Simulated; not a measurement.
# SiH3+ (triplet): correlated methods under varied settings at a displaced geometry (v2), part 2 of 2

Gaussian basis; the settings change from run to run. The steps go on from the part before.

### Step 7. CCSDT(Q)/B on ROHF/def2-mTZVP

in.yaml

```yaml
crystal:
  periodic: [false, false, false]
  atoms:
    - {symbol: Si, position_ang: [0.008368, 0.070728, -0.079899]}
    - {symbol: H, position_ang: [-0.156506, -1.214045, -0.813037]}
    - {symbol: H, position_ang: [0.359435, -0.350734, 1.510569]}
    - {symbol: H, position_ang: [-0.436098, -0.406004, 1.528783]}
basis:
  gaussian: {orbitals: def2-mTZVP}
total_charge: 1
magnetization: {spin_polarized: false, initial_magnetization: 2}
correlation: {method: ccsdt_q_b, electrons: outside_noble_gas}
```

Run with:

```sh
$ dft run in.yaml --threads 1 --pin off --events-out ev --progress --plain --max-ram 2393MiB
```

The program printed:

```text
Functional definition: HF
  name "HF"
  cite "Fock, Z. Phys. 61, 126 (1930) doi:10.1007/BF01340294"
  parent pbe
  exchange = exact_x
  correlation = 0
505 factors; integrals over basis functions are off by at most 2.4e-7 eV
mean field evaluation 1: about -7896.8270 eV, gradient 8.9e0 eV
mean field evaluation 2: about -7896.8262 eV, gradient 8.9e0 eV
mean field evaluation 4: about -7897.6749 eV, gradient 7.1e-1 eV
mean field evaluation 8: about -7897.6855 eV, gradient 1.0e-3 eV
mean field -7897.68553911 eV, -290.2345903186 hartree, gradient 1.8e-6 eV, S^2 2.000000; 0 other end points of the search recorded, 0 dependent functions left out
mean field evaluation 16: about -7896.8660 eV, gradient 7.6e0 eV
5 core orbitals not correlated: weight in the atoms' cores, before any rotation towards them, 1.000 or more for the frozen orbitals, at most 0.000 for the correlated occupied ones
reference -7897.68553911 eV, -290.2345903186 hartree; 4, 2 occupied and 22, 24 virtual orbitals, 505 factors
second order -1.57883915 eV of doubles, -0.02564094 eV of singles
cycle   1  -1.97262420 eV  change   -3.7e-1 eV  update   5.5e-2
cycle   2  -2.19895935 eV  change   -2.3e-1 eV  update   2.6e-2
cycle   3  -2.22126481 eV  change   -2.2e-2 eV  update   1.0e-2
cycle   4  -2.22714027 eV  change   -5.9e-3 eV  update   4.6e-3
cycle   5  -2.22589476 eV  change    1.2e-3 eV  update   1.7e-3
cycle   6  -2.22589969 eV  change   -4.9e-6 eV  update   5.3e-4
cycle   7  -2.22622337 eV  change   -3.2e-4 eV  update   2.3e-4
cycle   8  -2.22619953 eV  change    2.4e-5 eV  update   9.4e-5
cycle   9  -2.22614146 eV  change    5.8e-5 eV  update   3.1e-5
cycle  10  -2.22615706 eV  change   -1.6e-5 eV  update   9.7e-6
cycle  11  -2.22616010 eV  change   -3.0e-6 eV  update   4.1e-6
cycle  12  -2.22615944 eV  change    6.6e-7 eV  update   1.8e-6
cycle  13  -2.22615723 eV  change    2.2e-6 eV  update   7.0e-7
cycle  14  -2.22615724 eV  change   -9.8e-9 eV  update   2.5e-7
perturbative correction -0.00042730 eV, -0.0000157030 hartree
Total energy: -7899.91212365 eV, -290.3164157914 hartree
```

It took 1.9 s on 1 thread of Arm Neoverse V2, shared host.

From the report: correlation -2.2266 eV; T1 0.024; largest double amplitude 0.04.

### Step 8. CCSDT(Q)/B/def2-SVP

in.yaml, as its differences from that of step 7:

```diff
@@ -8,5 +8,6 @@
 basis:
-  gaussian: {orbitals: def2-mTZVP}
+  gaussian: {orbitals: def2-SVP}
 total_charge: 1
 magnetization: {spin_polarized: false, initial_magnetization: 2}
-correlation: {method: ccsdt_q_b, electrons: outside_noble_gas}
+hamiltonian: {xc: {name: PBE0}}
+correlation: {method: ccsdt_q_b, electrons: valence}
```

Same command.

The program printed:

```text
Functional definition: PBE0
  name "PBE0"
  cite "Adamo & Barone, J. Chem. Phys. 110, 6158 (1999) doi:10.1063/1.478522"
  cite "Perdew, Burke & Ernzerhof, Phys. Rev. Lett. 77, 3865 (1996) doi:10.1103/PhysRevLett.77.3865"
  parent pbe
  parameter a = 0.25
  parameter kappa = 0.804
  parameter beta = 0.06672455060314922
  exchange = (1 - a)*pbe_x(kappa = kappa, mu = beta*pi^2/3) + a*exact_x
  correlation = pbe_c(beta = beta)
536 factors; integrals over basis functions are off by at most 2.2e-7 eV
mean field evaluation 1: about -7907.0438 eV, gradient 8.7e0 eV
mean field evaluation 2: about -7907.0430 eV, gradient 8.7e0 eV
mean field evaluation 4: about -7907.5507 eV, gradient 9.6e-1 eV
mean field evaluation 8: about -7907.5572 eV, gradient 1.6e-2 eV
mean field -7907.55718068 eV, -290.5973664553 hartree, gradient 1.6e-6 eV, S^2 2.000000; 0 other end points of the search recorded, 0 dependent functions left out
mean field evaluation 16: about -7894.6171 eV, gradient 7.5e0 eV
5 core orbitals not correlated: weight in the atoms' cores, before any rotation towards them, 1.000 or more for the frozen orbitals, at most 0.000 for the correlated occupied ones
reference -7895.21153315 eV, -290.1436722768 hartree; 4, 2 occupied and 24, 26 virtual orbitals, 536 factors
second order -2.17045489 eV of doubles, -0.13151423 eV of singles
cycle   1  -2.71296199 eV  change   -4.1e-1 eV  update   4.9e-2
cycle   2  -2.91801602 eV  change   -2.1e-1 eV  update   2.0e-2
cycle   3  -2.92701909 eV  change   -9.0e-3 eV  update   6.2e-3
cycle   4  -2.93319990 eV  change   -6.2e-3 eV  update   3.4e-3
cycle   5  -2.93240777 eV  change    7.9e-4 eV  update   1.2e-3
cycle   6  -2.93241959 eV  change   -1.2e-5 eV  update   4.3e-4
cycle   7  -2.93270911 eV  change   -2.9e-4 eV  update   1.7e-4
cycle   8  -2.93269364 eV  change    1.5e-5 eV  update   6.2e-5
cycle   9  -2.93265598 eV  change    3.8e-5 eV  update   2.5e-5
cycle  10  -2.93266349 eV  change   -7.5e-6 eV  update   9.3e-6
cycle  11  -2.93266685 eV  change   -3.4e-6 eV  update   3.5e-6
cycle  12  -2.93266602 eV  change    8.3e-7 eV  update   1.2e-6
cycle  13  -2.93266518 eV  change    8.4e-7 eV  update   4.9e-7
cycle  14  -2.93266485 eV  change    3.3e-7 eV  update   2.0e-7
perturbative correction -0.00110603 eV, -0.0000406458 hartree
Total energy: -7898.14530403 eV, -290.2514863679 hartree
```

Run time: 2.7 s. Hardware: 1 thread of Arm Neoverse V2, shared host.

From the report: correlation -2.9338 eV; T1 0.018; largest double amplitude 0.04. The orbitals are Kohn-Sham ones, so correlation energy and T1 don't compare with those on Hartree-Fock orbitals.

### Step 9. CCSD(T) on UHF/6-31++G**

in.yaml, as its differences from that of step 8:

```diff
@@ -8,6 +8,6 @@
 basis:
-  gaussian: {orbitals: def2-SVP}
+  gaussian: {orbitals: "6-31++G**"}
 total_charge: 1
-magnetization: {spin_polarized: false, initial_magnetization: 2}
-hamiltonian: {xc: {name: PBE0}}
-correlation: {method: ccsdt_q_b, electrons: valence}
+magnetization: {spin_polarized: true, initial_magnetization: 2}
+correlation: {method: ccsd_t, electrons: valence}
+output: {forces: true}
```

Same command.

The program printed:

```text
Functional definition: HF
  name "HF"
  cite "Fock, Z. Phys. 61, 126 (1930) doi:10.1007/BF01340294"
  parent pbe
  exchange = exact_x
  correlation = 0
361 factors; integrals over basis functions are off by at most 1.2e-3 eV
mean field evaluation 1: about -7896.6760 eV, gradient 7.8e0 eV
mean field evaluation 2: about -7896.6820 eV, gradient 7.8e0 eV
mean field evaluation 4: about -7897.5522 eV, gradient 8.6e-1 eV
mean field evaluation 8: about -7897.5776 eV, gradient 2.9e-3 eV
mean field evaluation 16: about -7897.5685 eV, gradient 1.8e-1 eV
mean field -7897.57760881 eV, -290.2306239534 hartree, gradient 2.5e-6 eV, S^2 2.004401; 0 other end points of the search recorded, 0 dependent functions left out
5 core orbitals not correlated: weight in the atoms' cores, before any rotation towards them, 1.000 or more for the frozen orbitals, at most 0.000 for the correlated occupied ones
reference -7897.57760881 eV, -290.2306239534 hartree; 4, 2 occupied and 32, 34 virtual orbitals, 361 factors
second order -1.97450874 eV of doubles, -0.00000000 eV of singles
cycle   1  -2.36899107 eV  change   -3.9e-1 eV  update   4.9e-2
cycle   2  -2.53791718 eV  change   -1.7e-1 eV  update   2.1e-2
cycle   3  -2.54730903 eV  change   -9.4e-3 eV  update   7.7e-3
cycle   4  -2.54911561 eV  change   -1.8e-3 eV  update   2.8e-3
cycle   5  -2.54893589 eV  change    1.8e-4 eV  update   9.5e-4
cycle   6  -2.54907571 eV  change   -1.4e-4 eV  update   3.5e-4
cycle   7  -2.54921645 eV  change   -1.4e-4 eV  update   1.2e-4
cycle   8  -2.54918007 eV  change    3.6e-5 eV  update   4.4e-5
cycle   9  -2.54917327 eV  change    6.8e-6 eV  update   1.4e-5
cycle  10  -2.54917870 eV  change   -5.4e-6 eV  update   4.0e-6
cycle  11  -2.54917934 eV  change   -6.4e-7 eV  update   1.4e-6
perturbative correction -0.04670249 eV, -0.0017162847 hartree
the calculation of the forces begins
Total energy: -7900.17349064 eV, -290.3260208510 hartree
Atom 0 at     0.008368     0.070728    -0.079899 Å, force    -0.197730    -0.093660    -0.271876 eV/Å
Atom 1 at    -0.156506    -1.214045    -0.813037 Å, force     0.090921     0.138743     0.068351 eV/Å
Atom 2 at     0.359435    -0.350734     1.510569 Å, force     0.542998    -0.169551     0.247636 eV/Å
Atom 3 at    -0.436098    -0.406004     1.528783 Å, force    -0.436189     0.124468    -0.044111 eV/Å
Dipole moment:    -0.003616    -0.052930     0.266432 e Å
```

Run time: 0.99 s. Hardware: 1 thread of Arm Neoverse V2, shared host.

From the report: ⟨S²⟩ of the determinant 2.004 (pure triplet: 2.00); correlation -2.5959 eV; T1 0.018; largest double amplitude 0.03.

### Step 10. HF/6-31++G**

in.yaml

```yaml
crystal:
  periodic: [false, false, false]
  atoms:
    - {symbol: Si, position_ang: [0.008368, 0.070728, -0.079899]}
    - {symbol: H, position_ang: [-0.156506, -1.214045, -0.813037]}
    - {symbol: H, position_ang: [0.359435, -0.350734, 1.510569]}
    - {symbol: H, position_ang: [-0.436098, -0.406004, 1.528783]}
basis:
  gaussian: {orbitals: "6-31++G**", point_charges: [{charge: -0.50, position_ang: [4.927, 0.901, -0.803]}]}
total_charge: 1
magnetization: {spin_polarized: false, initial_magnetization: 2}
hamiltonian: {xc: hf}
scf: {lower_state_search: off}
output: {orbitals: {seedname: orbitals}}
```

Launched as before.

The program printed:

```text
Functional definition: HF
  name "HF"
  cite "Fock, Z. Phys. 61, 126 (1930) doi:10.1007/BF01340294"
  parent pbe
  exchange = exact_x
  correlation = 0
these checks for a lower state are left out or cut short: stability, starts, cluster_reference, orbital_swaps, neighbouring_geometries, increment
361 factors; integrals over basis functions are off by at most 1.2e-3 eV
mean field evaluation 1: about -7898.0088 eV, gradient 8.8e0 eV
mean field evaluation 2: about -7898.0144 eV, gradient 8.8e0 eV
mean field evaluation 4: about -7898.8947 eV, gradient 7.8e-1 eV
mean field evaluation 8: about -7898.9081 eV, gradient 1.8e-3 eV
mean field -7898.90806432 eV, -290.2795172917 hartree, gradient 3.2e-6 eV, S^2 2.000000; 0 other end points of the search recorded, 0 dependent functions left out
reference -7898.90806432 eV, -290.2795172917 hartree; 9, 7 occupied and 32, 34 virtual orbitals, 361 factors
Total energy: -7898.90806432 eV, -290.2795172917 hartree
Checks for a lower state left out: stability, starts, cluster_reference, orbital_swaps, neighbouring_geometries, increment
```

Run time: 0.12 s. Hardware: 1 thread of Arm Neoverse V2, shared host.

### Step 11. All runs side by side

Where basis and cores are those of an earlier FCI/cc-pVDZ run (-7900.7457 eV), and the state is the same kind, the miss against it is given.

```tsv
level	correlated	functions	energy (eV)	from FCI (meV)	time
CASSCF(6,4)/cc-pVDZ		33	-7897.9626	2783.1	0.54 s
MP2 on UHF/def2-SVPD	all	48	-7897.8908		0.21 s
CASSCF(2,8)/cc-pVDZ (lowest root of an average)		33	-7898.0847		0.84 s
CCSD(T) on UHF/def2-SVPD	outside noble gas	48	-7898.3455		0.57 s
MRCISD+Q(4,5)/6-31G (excited root 1 of an average)	all	19	-7894.4073		0.69 s
CCSDT(Q)/B on ROHF/def2-mTZVP	outside noble gas	31	-7899.9121		1.9 s
CCSDT(Q)/B/def2-SVP (on PBE0 orbitals)	valence	33	-7898.1453		2.7 s
CCSD(T) on UHF/6-31++G**	valence	41	-7900.1735		0.99 s
HF/6-31++G** (beside a point charge)		41	-7898.9081		0.12 s
```

### Step 12. What came out

This closing draws on all 2 parts.

| quantity | value |
| --- | --- |
| runs | 9 |
| quickest | HF/6-31++G** (beside a point charge), 0.12 s |
| slowest | CCSDT(Q)/B/def2-SVP (on PBE0 orbitals), 2.7 s |

Total energies in different bases, with other cores or another treatment of relativity can't be set against each other. CCSDT(Q)/B/def2-SVP (on PBE0 orbitals) took 22 times as long as HF/6-31++G** (beside a point charge); the jobs differ in more than the method. Hartree-Fock, CASSCF and CASCI lack dynamic correlation by design.
